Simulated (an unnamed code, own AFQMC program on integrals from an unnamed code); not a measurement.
**Si2N (quartet): AFQMC on the coupled-cluster ladder, cc-pVDZ**

Aim: compute Si2N (quartet) with auxiliary-field quantum Monte Carlo on the same integrals as coupled cluster, and set the energies side by side.

The runs use the unnamed code, Gaussian basis, and an in-house AFQMC program on its integrals; all values are calculated; cc-pVDZ, frozen cores.

Plan: PBE (unrestricted); r2SCAN (unrestricted); PBE0 (unrestricted); B3LYP (unrestricted); wB97M-V (unrestricted); B2PLYP (unrestricted); CCSD(T) on UHF; CCSDT(Q) on UHF; CCSD(T) on UHF; CCSD(T) on UHF; MP2 on UHF; Phaseless AFQMC, CISD trial on UHF; Phaseless AFQMC, single-determinant trial on UHF; Free-projection AFQMC, CISD trial on UHF.

### 1 What is computed

The geometry is a PBE0/def2-TZVP stationary point (not a proven minimum).

3 atoms, charge 0, spin multiplicity 4.

Atoms are counted from 1 here; the program's logs count them from 0.

Bond lengths: Si1–N2 1.661 Å, N2–Si3 1.597 Å. Angles: Si1–N2–Si3 180.0°.

Coordinates:

```xyz
3

Si    0.0000    0.0000    1.6398
N     0.0000    0.0000   -0.0213
Si    0.0000    0.0000   -1.6185
```

### 2 PBE (unrestricted)

File in.yaml:

```yaml
crystal:
  periodic: [false, false, false]
  atoms:
    - {symbol: Si, position_ang: [0.000000, 0.000000, 1.639800]}
    - {symbol: N, position_ang: [0.000000, 0.000000, -0.021300]}
    - {symbol: Si, position_ang: [0.000000, 0.000000, -1.618500]}
basis:
  gaussian: {orbitals: cc-pVDZ}
magnetization: {spin_polarized: true, initial_magnetization: 3}
hamiltonian: {xc: {name: PBE}}
output: {orbitals: {seedname: orbitals}}
```

Started as:

```console
> dft run in.yaml --threads 1 --pin off --events-out ev --progress --plain --max-ram 1843MiB
```

Output:

```text
Functional definition: PBE
  name "PBE"
  cite "Perdew, Burke & Ernzerhof, Phys. Rev. Lett. 77, 3865 (1996) doi:10.1103/PhysRevLett.77.3865"
  parent pbe
  parameter kappa = 0.804
  parameter beta = 0.06672455060314922
  exchange = pbe_x(kappa = kappa, mu = beta*pi^2/3)
  correlation = pbe_c(beta = beta)
506 factors; integrals over basis functions are off by at most 6.9e-4 eV
mean field evaluation 1: about -17218.9668 eV, gradient 5.2e1 eV
mean field evaluation 2: about -17113.6768 eV, gradient 1.1e2 eV
mean field evaluation 4: about -17205.1500 eV, gradient 4.5e1 eV
mean field evaluation 8: about -17231.1371 eV, gradient 4.2e-1 eV
mean field evaluation 16: about -17231.1373 eV, gradient 2.5e-3 eV
mean field evaluation 32: about -17228.9269 eV, gradient 8.0e0 eV
mean field evaluation 64: about -17230.3722 eV, gradient 3.1e0 eV
mean field -17231.13729780 eV, -633.2326160097 hartree, gradient 1.4e-5 eV, S^2 3.773338; 10 other end points of the search recorded, 0 dependent functions left out
reference -17231.13732874 eV, -633.2326171467 hartree; 19, 16 occupied and 31, 34 virtual orbitals, 506 factors
Total energy: -17231.13732874 eV, -633.2326171467 hartree
```

Wall time 6 s (1 thread of Arm Neoverse V2, shared host).

From the report: ⟨S²⟩ of the determinant 3.773 (pure quartet: 3.75).

### 3 r2SCAN (unrestricted)

in.yaml: that of step 2 with these lines changed.

```diff
@@ -9,3 +9,2 @@
 magnetization: {spin_polarized: true, initial_magnetization: 3}
-hamiltonian: {xc: {name: PBE}}
-output: {orbitals: {seedname: orbitals}}
+hamiltonian: {xc: {name: r2SCAN}}
```

Launched as before.

Output (excerpt; [...] marks lines left out):

```text
Functional definition: r2SCAN
  name "r2SCAN"
  cite "Furness, Kaplan, Ning, Perdew & Sun, J. Phys. Chem. Lett. 11, 8208 (2020) doi:10.1021/acs.jpclett.0c02405"
  cite "Furness, Kaplan, Ning, Perdew & Sun, J. Phys. Chem. Lett. 11, 9248 (2020) doi:10.1021/acs.jpclett.0c03077"
  parent r2scan
[...]
506 factors; integrals over basis functions are off by at most 6.9e-4 eV
[...]
mean field -17238.46800703 eV, -633.5020146051 hartree, gradient 4.0e-5 eV, S^2 3.786521; 3 other end points of the search recorded, 0 dependent functions left out
reference -17238.46801692 eV, -633.5020149687 hartree; 19, 16 occupied and 31, 34 virtual orbitals, 506 factors
Total energy: -17238.46801692 eV, -633.5020149687 hartree
```

It took 6.5 s on 1 thread of Arm Neoverse V2, shared host.

From the report: ⟨S²⟩ of the determinant 3.787 (pure quartet: 3.75).

### 4 PBE0 (unrestricted)

in.yaml: that of step 3 with these lines changed.

```diff
@@ -9,2 +9,3 @@
 magnetization: {spin_polarized: true, initial_magnetization: 3}
-hamiltonian: {xc: {name: r2SCAN}}
+hamiltonian: {xc: {name: PBE0}}
+output: {orbitals: {seedname: orbitals}}
```

The command is unchanged.

Output (excerpt; [...] marks lines left out):

```text
Functional definition: PBE0
  name "PBE0"
  cite "Adamo & Barone, J. Chem. Phys. 110, 6158 (1999) doi:10.1063/1.478522"
  cite "Perdew, Burke & Ernzerhof, Phys. Rev. Lett. 77, 3865 (1996) doi:10.1103/PhysRevLett.77.3865"
  parent pbe
[...]
506 factors; integrals over basis functions are off by at most 6.9e-4 eV
[...]
mean field -17232.11503633 eV, -633.2685472382 hartree, gradient 1.7e-5 eV, S^2 3.784229; 2 other end points of the search recorded, 0 dependent functions left out
reference -17232.11505933 eV, -633.2685480831 hartree; 19, 16 occupied and 31, 34 virtual orbitals, 506 factors
Total energy: -17232.11505933 eV, -633.2685480831 hartree
```

It took 3.5 s on 1 thread of Arm Neoverse V2, shared host.

From the report: ⟨S²⟩ of the determinant 3.784 (pure quartet: 3.75).

### 5 B3LYP (unrestricted)

in.yaml: that of step 4 with these lines changed.

```diff
@@ -9,3 +9,2 @@
 magnetization: {spin_polarized: true, initial_magnetization: 3}
-hamiltonian: {xc: {name: PBE0}}
-output: {orbitals: {seedname: orbitals}}
+hamiltonian: {xc: {name: B3LYP}}
```

The command is unchanged.

Output (excerpt; [...] marks lines left out):

```text
Functional definition: B3LYP
  name "B3LYP"
  cite "Stephens, Devlin, Chabalowski & Frisch, J. Phys. Chem. 98, 11623 (1994) doi:10.1021/j100096a001"
  cite "Becke, Phys. Rev. A 38, 3098 (1988) doi:10.1103/PhysRevA.38.3098"
  cite "Lee, Yang & Parr, Phys. Rev. B 37, 785 (1988) doi:10.1103/PhysRevB.37.785"
  cite "Vosko, Wilk & Nusair, Can. J. Phys. 58, 1200 (1980) doi:10.1139/p80-159"
[...]
506 factors; integrals over basis functions are off by at most 6.9e-4 eV
[...]
mean field -17241.36539547 eV, -633.6084916665 hartree, gradient 1.8e-5 eV, S^2 3.777800; 5 other end points of the search recorded, 0 dependent functions left out
reference -17241.36559232 eV, -633.6084989004 hartree; 19, 16 occupied and 31, 34 virtual orbitals, 506 factors
Total energy: -17241.36559232 eV, -633.6084989004 hartree
```

It took 2.8 s on 1 thread of Arm Neoverse V2, shared host.

From the report: ⟨S²⟩ of the determinant 3.778 (pure quartet: 3.75).

### 6 wB97M-V (unrestricted)

in.yaml: that of step 5 with these lines changed.

```diff
@@ -9,2 +9,3 @@
 magnetization: {spin_polarized: true, initial_magnetization: 3}
-hamiltonian: {xc: {name: B3LYP}}
+hamiltonian: {xc: {name: wB97M-V}}
+output: {orbitals: {seedname: orbitals}}
```

The command is unchanged.

Output (excerpt; [...] marks lines left out):

```text
Functional definition: wB97M-V
  name "wB97M-V"
  cite "Mardirossian & Head-Gordon, J. Chem. Phys. 144, 214110 (2016) doi:10.1063/1.4952647"
  cite "Becke, J. Chem. Phys. 107, 8554 (1997) doi:10.1063/1.475007"
  cite "Vydrov & Van Voorhis, J. Chem. Phys. 133, 244103 (2010) doi:10.1063/1.3521275"
  # Of w^i u^j: cxij and so on, Table III.
[...]
  gx(w, u) = 1 - cx + cx01*u + cx10*w
  gss(w, u) = css00 + css04*u^4 + css10*w + css20*w^2 + css43*w^4*u^3
  gos(w, u) = cos00 + cos10*w + (cos20 + cos21*u)*w^2 + (cos60 + cos61*u)*w^6
[...]
      + integral(e_c_pw_mod_opposite_spin*gos(b97_w_opposite, b97_u_opposite)) + vv10(b, c)
506 factors; integrals over basis functions are off by at most 6.9e-4 eV
156 factors; integrals over basis functions are off by at most 1.4e-5 eV
[...]
mean field -17238.81739293 eV, -633.5148543002 hartree, gradient 1.6e-5 eV, S^2 3.772006; 0 other end points of the search recorded, 0 dependent functions left out
reference -17238.81742289 eV, -633.5148554013 hartree; 19, 16 occupied and 31, 34 virtual orbitals, 506 factors
Total energy: -17238.81742289 eV, -633.5148554013 hartree
```

Run time: 6.5 s. Hardware: 1 thread of Arm Neoverse V2, shared host.

From the report: ⟨S²⟩ of the determinant 3.772 (pure quartet: 3.75).

### 7 B2PLYP (unrestricted)

in.yaml: that of step 6 with these lines changed.

```diff
@@ -9,3 +9,3 @@
 magnetization: {spin_polarized: true, initial_magnetization: 3}
-hamiltonian: {xc: {name: wB97M-V}}
-output: {orbitals: {seedname: orbitals}}
+hamiltonian: {xc: {name: B2PLYP}}
+correlation: {electrons: outside_noble_gas}
```

Launched as before.

Output (excerpt; [...] marks lines left out):

```text
Functional definition: B2PLYP
  name "B2PLYP"
  cite "Grimme, J. Chem. Phys. 124, 034108 (2006) doi:10.1063/1.2148954"
  cite "Becke, Phys. Rev. A 38, 3098 (1988) doi:10.1103/PhysRevA.38.3098"
  cite "Lee, Yang & Parr, Phys. Rev. B 37, 785 (1988) doi:10.1103/PhysRevB.37.785"
[...]
506 factors; integrals over basis functions are off by at most 6.9e-4 eV
[...]
mean field -17229.49884264 eV, -633.1724038933 hartree, gradient 3.1e-6 eV, S^2 3.796089; 5 other end points of the search recorded, 0 dependent functions left out
11 core orbitals not correlated: weight in the atoms' cores, before any rotation towards them, 1.000 or more for the frozen orbitals, at most 0.000 for the correlated occupied ones
reference -17229.49896675 eV, -633.1724084541 hartree; 8, 5 occupied and 31, 34 virtual orbitals, 506 factors
second order -10.32440106 eV of doubles, -0.00000000 eV of singles
Total energy: -17232.28655503 eV, -633.2748504341 hartree
```

It took 7 s on 1 thread of Arm Neoverse V2, shared host.

From the report: ⟨S²⟩ of the determinant 3.796 (pure quartet: 3.75).

### 8 CCSD(T) on UHF

in.yaml: that of step 7 with these lines changed.

```diff
@@ -9,3 +9,2 @@
 magnetization: {spin_polarized: true, initial_magnetization: 3}
-hamiltonian: {xc: {name: B2PLYP}}
-correlation: {electrons: outside_noble_gas}
+correlation: {method: ccsd_t, electrons: outside_noble_gas, hamiltonian_folder: ham}
```

Launched as before.

Output (excerpt; [...] marks lines left out):

```text
Functional definition: HF
  name "HF"
  cite "Fock, Z. Phys. 61, 126 (1930) doi:10.1007/BF01340294"
  parent pbe
[...]
506 factors; integrals over basis functions are off by at most 6.9e-4 eV
[...]
mean field -17202.73964035 eV, -632.1890213471 hartree, gradient 2.3e-6 eV, S^2 3.873201; 25 other end points of the search recorded, 0 dependent functions left out
determinant -17202.73964035 eV, -632.1890213471 hartree, with singles and doubles -17210.93431881 eV, -632.4901702260 hartree
determinant -17202.47874640 eV, -632.1794336713 hartree, with singles and doubles -17210.74698269 eV, -632.4832857506 hartree
determinant -17201.65677400 eV, -632.1492267429 hartree, with singles and doubles -17209.37488460 eV, -632.4328620759 hartree
determinant -17201.60527016 eV, -632.1473340114 hartree, with singles and doubles -17209.40315634 eV, -632.4339010430 hartree
[...]
determinant -17199.43009237 eV, -632.0673977020 hartree, with singles and doubles -17207.88454540 eV, -632.3780931203 hartree
determinant -17202.73964035 eV, -632.1890213471 hartree, with singles and doubles -17210.95022135 eV, -632.4907546336 hartree
determinant -17202.47874640 eV, -632.1794336713 hartree, with singles and doubles -17210.77257180 eV, -632.4842261331 hartree
determinant -17201.42217525 eV, -632.1406053976 hartree, with singles and doubles -17210.77907479 eV, -632.4844651136 hartree
11 core orbitals not correlated: weight in the atoms' cores, before any rotation towards them, 1.000 or more for the frozen orbitals, at most 0.000 for the correlated occupied ones
reference -17202.73964035 eV, -632.1890213471 hartree; 8, 5 occupied and 31, 34 virtual orbitals, 506 factors
second order -7.57362614 eV of doubles, -0.00000000 eV of singles
cycle   1  -8.21058170 eV  change   -7.0e-7 eV  update   2.4e-6
perturbative correction -0.44817166 eV, -0.0164700046 hartree
Total energy: -17211.39839371 eV, -632.5072246638 hartree
```

It took 15 s on 1 thread of Arm Neoverse V2, shared host.

From the report: ⟨S²⟩ of the determinant 3.873 (pure quartet: 3.75); correlation -8.6588 eV; T1 0.047; largest double amplitude 0.08.

This run also writes the integrals to the folder ham.

### 9 CCSDT(Q) on UHF

in.yaml: that of step 8 with these lines changed.

```diff
@@ -9,2 +9,2 @@
 magnetization: {spin_polarized: true, initial_magnetization: 3}
-correlation: {method: ccsd_t, electrons: outside_noble_gas, hamiltonian_folder: ham}
+correlation: {method: ccsdt_q, electrons: outside_noble_gas}
```

Same command.

Output (excerpt; [...] marks lines left out):

```text
Functional definition: HF
  name "HF"
  cite "Fock, Z. Phys. 61, 126 (1930) doi:10.1007/BF01340294"
  parent pbe
[...]
932 factors; integrals over basis functions are off by at most 2.0e-7 eV
[...]
mean field -17202.73980745 eV, -632.1890274878 hartree, gradient 2.3e-6 eV, S^2 3.873202; 25 other end points of the search recorded, 0 dependent functions left out
determinant -17202.73980745 eV, -632.1890274878 hartree, with singles and doubles -17210.93447285 eV, -632.4901758870 hartree
determinant -17202.47891727 eV, -632.1794399508 hartree, with singles and doubles -17210.74713913 eV, -632.4832914996 hartree
determinant -17201.65693186 eV, -632.1492325441 hartree, with singles and doubles -17209.37506820 eV, -632.4328688229 hartree
determinant -17201.60543159 eV, -632.1473399440 hartree, with singles and doubles -17209.40333595 eV, -632.4339076436 hartree
[...]
determinant -17202.73980745 eV, -632.1890274878 hartree, with singles and doubles -17210.95037553 eV, -632.4907602995 hartree
determinant -17202.47891727 eV, -632.1794399508 hartree, with singles and doubles -17210.77272817 eV, -632.4842318796 hartree
determinant -17201.42234213 eV, -632.1406115304 hartree, with singles and doubles -17210.77923018 eV, -632.4844708239 hartree
11 core orbitals not correlated: weight in the atoms' cores, before any rotation towards them, 1.000 or more for the frozen orbitals, at most 0.000 for the correlated occupied ones
reference -17202.73980745 eV, -632.1890274878 hartree; 8, 5 occupied and 31, 34 virtual orbitals, 932 factors
second order -7.57361550 eV of doubles, -0.00000000 eV of singles
cycle   1  -7.60931277 eV  change   -3.6e-2 eV  update   1.4e-1
[...]
cycle  27  -8.77834958 eV  change    5.7e-7 eV  update   4.3e-7
perturbative correction -0.10291830 eV, -0.0037821777 hartree
Total energy: -17211.62107532 eV, -632.5154080623 hartree
```

It took 51 s on 1 thread of Arm Neoverse V2, shared host; peak memory 0.47 GiB.

From the report: ⟨S²⟩ of the determinant 3.873 (pure quartet: 3.75); correlation -8.8813 eV; T1 0.077; largest double amplitude 0.22.

### 10 CCSD(T) on UHF

in.yaml: that of step 9 with these lines changed.

```diff
@@ -7,4 +7,4 @@
 basis:
-  gaussian: {orbitals: cc-pVDZ}
+  gaussian: {orbitals: def2-TZVPP}
 magnetization: {spin_polarized: true, initial_magnetization: 3}
-correlation: {method: ccsdt_q, electrons: outside_noble_gas}
+correlation: {method: ccsd_t, electrons: outside_noble_gas}
```

Same command.

Output (excerpt; [...] marks lines left out):

```text
Functional definition: HF
  name "HF"
  cite "Fock, Z. Phys. 61, 126 (1930) doi:10.1007/BF01340294"
  parent pbe
[...]
699 factors; integrals over basis functions are off by at most 1.2e-3 eV
[...]
mean field -17203.95090416 eV, -632.2335344712 hartree, gradient 7.1e-6 eV, S^2 3.838778; 28 other end points of the search recorded, 0 dependent functions left out
determinant -17203.95090416 eV, -632.2335344712 hartree, with singles and doubles -17213.73857218 eV, -632.5932246367 hartree
determinant -17203.67126837 eV, -632.2232580456 hartree, with singles and doubles -17213.53264187 eV, -632.5856568372 hartree
determinant -17202.93804792 eV, -632.1963126908 hartree, with singles and doubles -17212.31268297 eV, -632.5408241746 hartree
determinant -17202.87706275 eV, -632.1940715272 hartree, with singles and doubles -17212.07486652 eV, -632.5320845812 hartree
[...]
determinant -17203.67126837 eV, -632.2232580456 hartree, with singles and doubles -17213.51683945 eV, -632.5850761089 hartree
determinant -17202.43773702 eV, -632.1779266044 hartree, with singles and doubles -17213.47048983 eV, -632.5833727919 hartree
determinant -17202.43773603 eV, -632.1779265682 hartree, with singles and doubles -17213.47041721 eV, -632.5833701230 hartree
determinant -17202.43773565 eV, -632.1779265541 hartree, with singles and doubles -17213.47012007 eV, -632.5833592035 hartree
11 core orbitals not correlated: weight in the atoms' cores, before any rotation towards them, 1.000 or more for the frozen orbitals, at most 0.000 for the correlated occupied ones
reference -17203.95090416 eV, -632.2335344712 hartree; 8, 5 occupied and 96, 99 virtual orbitals, 699 factors
second order -9.23050971 eV of doubles, -0.00000000 eV of singles
cycle   1  -9.75325912 eV  change   -1.4e-6 eV  update   2.2e-6
perturbative correction -0.63928052 eV, -0.0234931256 hartree
Total energy: -17214.34344380 eV, -632.6154532587 hartree
```

It took 4.1 min on 1 thread of Arm Neoverse V2, shared host; peak memory 0.9 GiB.

From the report: ⟨S²⟩ of the determinant 3.839 (pure quartet: 3.75); correlation -10.3925 eV; T1 0.044; largest double amplitude 0.07.

### 11 CCSD(T) on UHF

in.yaml: that of step 10 with these lines changed.

```diff
@@ -7,3 +7,3 @@
 basis:
-  gaussian: {orbitals: def2-TZVPP}
+  gaussian: {orbitals: "def2-QZVPP.json"}
 magnetization: {spin_polarized: true, initial_magnetization: 3}
```

Same command.

Output:

```text
Functional definition: HF
  name "HF"
  cite "Fock, Z. Phys. 61, 126 (1930) doi:10.1007/BF01340294"
  parent pbe
  exchange = exact_x
  correlation = 0
1176 factors; integrals over basis functions are off by at most 8.5e-4 eV
mean field evaluation 1: about -17198.7395 eV, gradient 2.8e1 eV
mean field evaluation 2: about -17198.7431 eV, gradient 2.8e1 eV
mean field evaluation 4: about -17202.4654 eV, gradient 3.5e0 eV
mean field evaluation 8: about -17202.8402 eV, gradient 1.9e0 eV
mean field evaluation 16: about -17204.4941 eV, gradient 1.3e-3 eV
mean field evaluation 32: about -17202.9695 eV, gradient 3.0e-1 eV
mean field evaluation 64: about -17203.4325 eV, gradient 2.9e-3 eV
mean field evaluation 96: about -17203.4289 eV, gradient 2.3e-6 eV
mean field evaluation 128: about -17203.4881 eV, gradient 2.4e-1 eV
mean field evaluation 160: about -17204.2149 eV, gradient 4.6e-3 eV
mean field evaluation 192: about -17202.1345 eV, gradient 3.4e0 eV
mean field evaluation 224: about -17203.4289 eV, gradient 7.7e-6 eV
mean field evaluation 256: about -17203.0177 eV, gradient 3.6e0 eV
mean field evaluation 288: about -17202.9077 eV, gradient 2.5e-3 eV
mean field evaluation 320: about -17204.2065 eV, gradient 1.3e-1 eV
mean field evaluation 352: about -17203.8087 eV, gradient 3.2e0 eV
mean field evaluation 384: about -17202.8100 eV, gradient 2.3e-3 eV
mean field evaluation 416: about -17199.8714 eV, gradient 9.1e-1 eV
mean field evaluation 448: about -17201.8116 eV, gradient 8.5e-3 eV
mean field evaluation 480: about -17202.4660 eV, gradient 7.8e0 eV
mean field evaluation 512: about -17202.9077 eV, gradient 3.6e-3 eV
mean field evaluation 544: about -17201.9759 eV, gradient 2.6e0 eV
mean field evaluation 576: about -17201.5778 eV, gradient 1.9e-2 eV
mean field evaluation 608: about -17201.8165 eV, gradient 2.7e0 eV
mean field evaluation 640: about -17202.5024 eV, gradient 7.0e-2 eV
mean field evaluation 672: about -17202.5026 eV, gradient 1.9e-3 eV
mean field evaluation 704: about -17199.7220 eV, gradient 4.8e-1 eV
mean field evaluation 736: about -17199.4937 eV, gradient 1.2e0 eV
mean field evaluation 768: about -17199.0720 eV, gradient 1.7e-2 eV
mean field evaluation 800: about -17198.6596 eV, gradient 2.5e0 eV
mean field evaluation 832: about -17198.6205 eV, gradient 3.3e-1 eV
mean field evaluation 864: about -17198.1327 eV, gradient 1.9e-1 eV
mean field evaluation 896: about -17203.3584 eV, gradient 5.8e-1 eV
mean field evaluation 928: about -17203.4204 eV, gradient 2.6e-1 eV
mean field evaluation 960: about -17200.7633 eV, gradient 5.6e0 eV
mean field evaluation 992: about -17202.7712 eV, gradient 3.9e-4 eV
mean field evaluation 1024: about -17202.7971 eV, gradient 3.6e-1 eV
mean field evaluation 1056: about -17202.8100 eV, gradient 2.7e-2 eV
mean field evaluation 1088: about -17202.9091 eV, gradient 2.7e-1 eV
mean field evaluation 1120: about -17202.1131 eV, gradient 9.6e0 eV
mean field evaluation 1152: about -17202.9709 eV, gradient 8.8e-3 eV
mean field evaluation 1184: about -17202.8100 eV, gradient 2.5e-3 eV
mean field evaluation 1216: about -17202.8100 eV, gradient 1.2e-3 eV
mean field evaluation 1248: about -17203.0284 eV, gradient 6.1e0 eV
mean field evaluation 1280: about -17201.8108 eV, gradient 1.3e1 eV
mean field evaluation 1312: about -17203.4317 eV, gradient 1.7e-1 eV
mean field evaluation 1344: about -17203.4325 eV, gradient 2.3e-2 eV
mean field evaluation 1376: about -17202.7712 eV, gradient 9.2e-3 eV
mean field evaluation 1408: about -17202.6638 eV, gradient 8.4e-1 eV
mean field evaluation 1440: about -17203.1748 eV, gradient 1.4e0 eV
mean field evaluation 1472: about -17202.8100 eV, gradient 6.4e-4 eV
mean field evaluation 1504: about -17202.3544 eV, gradient 4.0e0 eV
mean field evaluation 1536: about -17202.9077 eV, gradient 9.5e-3 eV
mean field evaluation 1568: about -17203.4071 eV, gradient 1.9e-1 eV
mean field -17204.49409080 eV, -632.2534962119 hartree, gradient 2.3e-6 eV, S^2 3.836707; 28 other end points of the search recorded, 0 dependent functions left out
determinant -17204.49409080 eV, -632.2534962119 hartree, with singles and doubles -17214.93723292 eV, -632.6372746063 hartree
determinant -17204.21490182 eV, -632.2432362062 hartree, with singles and doubles -17214.73278072 eV, -632.6297611266 hartree
determinant -17203.49051495 eV, -632.2166154796 hartree, with singles and doubles -17213.52999320 eV, -632.5855595005 hartree
determinant -17203.43247075 eV, -632.2144823947 hartree, with singles and doubles -17213.29884859 eV, -632.5770650926 hartree
determinant -17203.42894813 eV, -632.2143529410 hartree, with singles and doubles -17213.55902814 eV, -632.5866265149 hartree
determinant -17203.40834188 eV, -632.2135956752 hartree, with singles and doubles -17213.55097893 eV, -632.5863307116 hartree
determinant -17202.99074458 eV, -632.1982492573 hartree, with singles and doubles -17214.65039789 eV, -632.6267336132 hartree
Error: with the amplitudes of the determinants from which it chooses its reference, the run needs 2.54 GiB of memory, and 1.79 GiB are given
refused for memory
```

Run time: 4 min. Hardware: 1 thread of Arm Neoverse V2, shared host; peak memory 0.47 GiB.

The run was refused for memory; it gives no energy for the table.

(Continued in part 2 of 2.)
